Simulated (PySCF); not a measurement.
**CH3F (fluoromethane): PBE0/def2-TZVPP**

We compute a single-point energy of CH3F (fluoromethane). 

The results are computed with PySCF 2.14.0.

1 further run of the same task is left out (set aside as unsound or not needed).

### 1 The molecule

CH3F has 5 atoms, charge 0, and is taken as a singlet. As SMILES, `CF`. The shape is that of a PBE0-D4/def2-TZVP optimisation.

Bond lengths: C1–F2 1.376 Å, C1–H3 1.092 Å, C1–H4 1.092 Å, C1–H5 1.092 Å. Angles: F2–C1–H3 109.1°, F2–C1–H4 109.1°, F2–C1–H5 109.1°, H3–C1–H4 109.9°, H3–C1–H5 109.9°, H4–C1–H5 109.9°.

### 2 A single-point energy at PBE0/def2-TZVPP

job.py

```python
from pyscf import gto, dft

system = gto.Mole()
system.atom = [
    ('C', (-0.050700, 0.032900, 0.007800)),
    ('F', (1.094100, -0.710500, -0.168600)),
    ('H', (-0.918700, -0.626900, -0.058000)),
    ('H', (-0.104800, 0.796000, -0.772000)),
    ('H', (-0.019800, 0.508500, 0.990700)),
]
system.max_memory = 1860
system.spin = 0
system.verbose = 3
system.charge = 0
system.basis = 'def2-tzvpp'
system.build()

mf = dft.RKS(system, xc='pbe0')
mf.conv_tol = 1e-10
mf.grids.level = 5
mf.kernel()
if not mf.converged:
    mf = mf.newton().run(mf.mo_coeff, mf.mo_occ)

energy = mf.e_tot
print('E = %.10f Eh' % energy)
```

Started as:

```bash
OMP_NUM_THREADS=1 python job.py
```

**Question.** What will come out? Wanted: total energy; dipole moment; HOMO energy; LUMO energy; HOMO–LUMO gap.

Computed results:

Level: PBE0/def2-TZVPP.

| quantity | value |
| --- | --- |
| total energy | -139.65488 Eh |
| dipole moment | 1.78 D |
| HOMO energy | -9.81 eV |
| LUMO energy | 1.68 eV |
| HOMO–LUMO gap | 11.49 eV |

**Reading.** Mulliken charges run from -0.24 on F2 to +0.10 on H3; they depend strongly on the basis. Experiment gives 1.85 D for the dipole moment (NIST CCCBDB), so the computed value is 0.07 D (4 %) too low.

**Sources of the measured values.**

From NIST CCCBDB, for the gas: dipole moment 1.85 D.

Timing: the PySCF run behind this (5 atoms in its input) took 16 s of wall time on one thread of Arm Neoverse N1. The host was shared with other jobs.
